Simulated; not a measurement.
# AlSO+ (singlet): correlated methods under varied settings

Aim: run AlSO+ (singlet) at one geometry under a spread of methods and options, and see what each costs and gives.

Computed with an electronic-structure code, Gaussian basis. Level: the settings change from run to run.

25 further runs of the same task are left out: 12 for a known fault of the program, 4 that didn't finish, 9 set aside as unsound or not needed. Runs told in other sessions of the task aren't counted.

## Step 1: The system

The geometry is a PBE0/def2-TZVP stationary point (not a proven minimum) of the parent state, kept for this charge and spin.

3 atoms, charge 1, spin multiplicity 1.

Atoms are counted from 1 here; the program's logs count them from 0.

Bond lengths: Al1–O2 1.721 Å, O2–S3 1.597 Å. Angles: Al1–O2–S3 180.0°.

Coordinates:

```xyz
3
AlOS
Al    0.0000    0.0000    1.6796
O     0.0000    0.0000   -0.0411
S     0.0000    0.0000   -1.6385
```

## Step 2: CCSD(T) on RHF/6-31G

in.yaml reads:

```yaml
crystal:
  periodic: [false, false, false]
  atoms:
    - {symbol: Al, position_ang: [0.000000, 0.000000, 1.679600]}
    - {symbol: O, position_ang: [0.000000, 0.000000, -0.041100]}
    - {symbol: S, position_ang: [0.000000, 0.000000, -1.638500]}
basis:
  gaussian: {orbitals: 6-31G}
total_charge: 1
magnetization: {spin_polarized: false}
correlation: {method: ccsd_t, electrons: valence}
scf: {lower_state_search: off}
```

Started as:

```console
$ dft run in.yaml --threads 1 --pin off --events-out ev --progress --plain --max-ram 2393MiB
```

What it wrote (excerpt; [...] marks lines left out):

```text
Functional definition: HF
  name "HF"
  cite "Fock, Z. Phys. 61, 126 (1930) doi:10.1007/BF01340294"
  parent pbe
[...]
355 factors; integrals over basis functions are off by at most 1.1e-4 eV
[...]
mean field -19425.12991987 eV, -713.8603577291 hartree, gradient 3.0e-6 eV, S^2 0.000000; 0 other end points of the search recorded, 0 dependent functions left out
11 core orbitals not correlated: weight in the atoms' cores, before any rotation towards them, 1.000 or more for the frozen orbitals, at most 0.000 for the correlated occupied ones
reference -19425.12991987 eV, -713.8603577291 hartree; 7, 7 occupied and 17, 17 virtual orbitals, 355 factors
second order -5.75467727 eV of doubles, -0.00000000 eV of singles
cycle   1  -5.59881465 eV  change    1.6e-1 eV  update   1.4e-1
[...]
cycle  15  -6.19446222 eV  change    8.7e-6 eV  update   3.7e-6
perturbative correction -0.26047202 eV, -0.0095721702 hartree
Total energy: -19431.58485410 eV, -714.0975721871 hartree
Checks for a lower state left out: stability, starts, cluster_reference, orbital_swaps, neighbouring_geometries, increment
```

It took 0.3 s on 1 thread of INTEL XEON PLATINUM 8581C at 2.10GHz, shared host.

From the report: correlation -6.4549 eV; T1 0.034; largest double amplitude 0.15.

## Step 3: CCSD on UHF/cc-pVDZ

in.yaml reads:

```yaml
crystal:
  periodic: [false, false, false]
  atoms:
    - {symbol: Al, position_ang: [0.000000, 0.000000, 1.679600]}
    - {symbol: O, position_ang: [0.000000, 0.000000, -0.041100]}
    - {symbol: S, position_ang: [0.000000, 0.000000, -1.638500]}
basis:
  gaussian: {orbitals: cc-pVDZ}
total_charge: 1
magnetization: {spin_polarized: true, initial_magnetization: 0}
correlation: {method: ccsd, electrons: outside_noble_gas}
```

Launched as before.

What it wrote (excerpt; [...] marks lines left out):

```text
Functional definition: HF
  name "HF"
  cite "Fock, Z. Phys. 61, 126 (1930) doi:10.1007/BF01340294"
  parent pbe
[...]
503 factors; integrals over basis functions are off by at most 1.2e-3 eV
[...]
mean field -19429.30068488 eV, -714.0136305164 hartree, gradient 5.1e-7 eV, S^2 1.024980; 17 other end points of the search recorded, 0 dependent functions left out
determinant -19429.30068488 eV, -714.0136305164 hartree, with singles and doubles -19438.78613249 eV, -714.3622142864 hartree
determinant -19428.98599517 eV, -714.0020658829 hartree, with singles and doubles -19437.86056503 eV, -714.3282003099 hartree
determinant -19427.79505745 eV, -713.9582997287 hartree, with singles and doubles -19437.91706700 eV, -714.3302767188 hartree
determinant -19427.79502196 eV, -713.9582984248 hartree, with singles and doubles -19437.91413240 eV, -714.3301688742 hartree
determinant -19423.41166247 eV, -713.7972129343 hartree, with singles and doubles -19432.45536789 eV, -714.1295629786 hartree
11 core orbitals not correlated: weight in the atoms' cores, before any rotation towards them, 1.000 or more for the frozen orbitals, at most 0.000 for the correlated occupied ones
reference -19429.30068488 eV, -714.0136305164 hartree; 7, 7 occupied and 32, 32 virtual orbitals, 503 factors
second order -8.67952661 eV of doubles, -0.00000000 eV of singles
cycle   1  -9.48713343 eV  change   -1.7e-3 eV  update   5.3e-3
[...]
cycle   9  -9.50018405 eV  change    4.2e-6 eV  update   1.2e-5
WARN: the results are in doubt because among natural orbitals full CI differs from the method by +0.793 eV
Total energy: -19438.80086893 eV, -714.3627558408 hartree
In doubt: among natural orbitals full CI differs from the method by +0.793 eV
```

Wall time 9 s (1 thread of INTEL XEON PLATINUM 8581C at 2.10GHz, shared host).

From the report: ⟨S²⟩ of the determinant 1.025 (pure singlet: 0.00); correlation -9.5002 eV; T1 0.031; largest double amplitude 0.14. The determinant of CCSD (⟨S²⟩ 1.02) is far from a pure spin state, so its energy mixes those of several spin states; that is harmless only where they are near-degenerate. The program marks this result as in doubt; its last lines say why.

## Step 4: BCCD(T) on RHF/cc-pVDZ

Edit in.yaml of step 3 so:

```diff
@@ -9,3 +9,5 @@
 total_charge: 1
-magnetization: {spin_polarized: true, initial_magnetization: 0}
-correlation: {method: ccsd, electrons: outside_noble_gas}
+magnetization: {spin_polarized: false}
+correlation: {method: bccd_t, electrons: valence}
+scf: {lower_state_search: light}
+output: {forces: true}
```

Launched as before.

What it wrote (excerpt; [...] marks lines left out):

```text
Functional definition: HF
  name "HF"
  cite "Fock, Z. Phys. 61, 126 (1930) doi:10.1007/BF01340294"
  parent pbe
[...]
503 factors; integrals over basis functions are off by at most 1.2e-3 eV
[...]
mean field -19427.79505745 eV, -713.9582997287 hartree, gradient 6.0e-6 eV, S^2 0.000000; 5 other end points of the search recorded, 0 dependent functions left out; unrestricted orbitals would lower it
[...]
determinant -19427.79505745 eV, -713.9582997287 hartree, with singles and doubles -19437.91670667 eV, -714.3302634768 hartree
determinant -19421.37898275 eV, -713.7225133326 hartree, with singles and doubles -19431.94032485 eV, -714.1106354961 hartree
unrestricted determinant -19429.30068488 eV, -714.0136305164 hartree, S^2 1.0250
11 core orbitals not correlated: weight in the atoms' cores, before any rotation towards them, 1.000 or more for the frozen orbitals, at most 0.000 for the correlated occupied ones
reference -19427.79505745 eV, -713.9582997287 hartree; 7, 7 occupied and 32, 32 virtual orbitals, 503 factors
second order -9.38689707 eV of doubles, -0.00000000 eV of singles
cycle   1  -10.05247600 eV  change    6.9e-2 eV  update   3.2e-2
[...]
cycle  14  -10.08113805 eV  change    7.2e-7 eV  update   1.1e-6
perturbative correction -0.46856278 eV, -0.0172193645 hartree
[...]
Total energy: -19438.34475827 eV, -714.3459940831 hartree
Atom 0 at     0.000000     0.000000     1.679600 Å, force     0.000000     0.000000     4.564769 eV/Å
Atom 1 at     0.000000     0.000000    -0.041100 Å, force    -0.000000     0.000000    -5.649474 eV/Å
Atom 2 at     0.000000     0.000000    -1.638500 Å, force     0.000000     0.000000     1.084705 eV/Å
Dipole moment:    -0.000000    -0.000000    -0.165998 e Å
```

Wall time 3.5 s (1 thread of INTEL XEON PLATINUM 8581C at 2.10GHz, shared host).

From the report: correlation -10.5497 eV; largest double amplitude 0.13.

## Step 5: CCSD on UHF/cc-pVDZ

Edit in.yaml of step 4 so:

```diff
@@ -9,5 +9,3 @@
 total_charge: 1
-magnetization: {spin_polarized: false}
-correlation: {method: bccd_t, electrons: valence}
-scf: {lower_state_search: light}
-output: {forces: true}
+magnetization: {spin_polarized: true, initial_magnetization: 0}
+correlation: {method: ccsd, electrons: all}
```

Launched as before.

What it wrote (excerpt; [...] marks lines left out):

```text
Functional definition: HF
  name "HF"
  cite "Fock, Z. Phys. 61, 126 (1930) doi:10.1007/BF01340294"
  parent pbe
[...]
503 factors; integrals over basis functions are off by at most 1.2e-3 eV
[...]
mean field -19429.30068488 eV, -714.0136305164 hartree, gradient 5.1e-7 eV, S^2 1.024980; 17 other end points of the search recorded, 0 dependent functions left out
determinant -19429.30068488 eV, -714.0136305164 hartree, with singles and doubles -19439.14108209 eV, -714.3752584436 hartree
determinant -19428.98599517 eV, -714.0020658829 hartree, with singles and doubles -19438.21029199 eV, -714.3410525386 hartree
determinant -19427.79505745 eV, -713.9582997287 hartree, with singles and doubles -19438.27222685 eV, -714.3433286027 hartree
determinant -19427.79502196 eV, -713.9582984248 hartree, with singles and doubles -19438.26928109 eV, -714.3432203479 hartree
determinant -19423.41166247 eV, -713.7972129343 hartree, with singles and doubles -19432.80327495 eV, -714.1423483274 hartree
reference -19429.30068488 eV, -714.0136305164 hartree; 18, 18 occupied and 32, 32 virtual orbitals, 503 factors
second order -9.06569385 eV of doubles, -0.00000000 eV of singles
cycle   1  -9.84208236 eV  change   -1.7e-3 eV  update   5.1e-3
[...]
cycle   9  -9.85441261 eV  change    4.0e-6 eV  update   1.1e-5
WARN: the results are in doubt because among natural orbitals full CI differs from the method by +0.792 eV
Total energy: -19439.15509749 eV, -714.3757735003 hartree
In doubt: among natural orbitals full CI differs from the method by +0.792 eV
```

Wall time 16 s (1 thread of INTEL XEON PLATINUM 8581C at 2.10GHz, shared host); peak memory 0.27 GiB.

From the report: ⟨S²⟩ of the determinant 1.025 (pure singlet: 0.00); correlation -9.8544 eV; T1 0.019; largest double amplitude 0.14. The determinant of CCSD (⟨S²⟩ 1.02) is far from a pure spin state, so its energy mixes those of several spin states; that is harmless only where they are near-degenerate. The program marks this result as in doubt; its last lines say why.

## Step 6: The runs in one table

 † marks a result that the program doubts.

```csv
level,correlated,functions,energy (eV),time
CCSD(T) on RHF/6-31G,valence,35,-19431.5849,0.3 s
CCSD on UHF/cc-pVDZ †,outside noble gas,50,-19438.8009,9 s
BCCD(T) on RHF/cc-pVDZ,valence,50,-19438.3448,3.5 s
CCSD on UHF/cc-pVDZ †,all,50,-19439.1551,16 s
```

## Step 7: Outcome

| quantity | value |
| --- | --- |
| runs | 4 |
| quickest | CCSD(T) on RHF/6-31G, 0.3 s |
| slowest | CCSD on UHF/cc-pVDZ †, 16 s |

In words: Total energies in different bases, with other cores or another treatment of relativity can't be set against each other. CCSD on UHF/cc-pVDZ † took 52 times as long as CCSD(T) on RHF/6-31G; the jobs differ in more than the method.

Hardware used for the timed runs behind this: one thread of Intel Xeon Platinum 8581C. The machines were shared, and the program was a development build.
